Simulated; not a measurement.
In PBE (plane waves, PAW), YB$_{2}$ in the hexagonal phase (P6/mmm; Y on 1a, B on 2d) relaxes to a = 3.297 Å, c = 3.856 Å. Against the elements it lies at -0.58 eV/atom, with no fitted shifts.

Electronic character: metallic (no gap).

The bulk modulus is 164 GPa.

Measured, for comparison: ΔH_f (eV/atom) -0.37 [room temperature; 298 K; as given in Amanda Wang, Ryan Kingsbury, Matthew McDermott et al., Scientific Reports (2021), doi:10.1038/s41598-021-94550-5] against -0.58. The calculation is for a static lattice.

The workflow started from an entry of the Crystallography Open Database (COD). Whether it is the stable phase at ambient conditions was not checked. The cell was relaxed with PBE under the symmetry of its start; its stability against distortions is not shown here. No spin polarisation was allowed. The references are the lowest solids computed at this level, not always the standard phases. Scalar-relativistic: spin–orbit coupling is off unless named, which matters more the heavier the elements.

Potentials: the later of the program's two PAW sets.
